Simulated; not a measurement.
## Hematite (α-Fe2O3), magnetic moment

Reference value: 4.22 μB (measured, temperature not stated, site moment of the metal atom, spin plus orbital, antiferromagnet, sources range from 4.17 to 4.22; as tabulated in Tran et al. (2020), arXiv:2004.04543).

| level (code) | value (μB) | cell (Å³/atom) |
|---|---|---|
| LDA | 1.07 | 8.20 |
| BLYP | 3.27 | 10.06 |
| PBE | … | 10.04 |
| PBE-D3(BJ) | 3.28 | 9.88 |
| PBE-D4 | … | 9.80 |
| r²SCAN | 3.70 | 9.96 |
| HSE06 | 3.93 | 10.04 |

Fill in the missing entries.


- PBE, value (μB): 3.32
- PBE-D4, value (μB): 3.26

Differences against the reference: LDA -3.15 μB, BLYP -0.95 μB, PBE -0.90 μB, PBE-D3(BJ) -0.94 μB, PBE-D4 -0.96 μB, r²SCAN -0.52 μB, HSE06 -0.29 μB.

Of these levels HSE06 (-0.29 μB) comes nearest. Farthest off: LDA (-3.15 μB). Of these only HSE06 lands within 0.4 μB. All 7 levels lie below the reference. The LDA run ended in a metallic low-spin state with a much smaller cell, while the other levels hold high-spin iron, so its miss is that of another spin state.

Computed moments are spin moments: for ferromagnetic elements the cell's total per atom, else within a sphere about the site; measured ones can hold an orbital part. Other magnetic orders were not compared. Spin-polarised runs: LDA (opposed moments), BLYP (opposed moments), PBE (opposed moments), PBE-D3(BJ) (opposed moments), PBE-D4 (opposed moments), r²SCAN (opposed moments), HSE06 (opposed moments). Values are at the level's own relaxed cell; BLYP at the measured cell (atoms relaxed with PBEsol). In the PBE-D3(BJ) and PBE-D4 cells an interatomic distance lies near a switch of the dispersion term, which can move the relaxed cell. Cutoffs and k meshes differ between the levels. The program's density-functional and Hartree–Fock values are scalar-relativistic unless marked +SOC, with PAW data made under PBE.

Differences are worked out from the printed values.
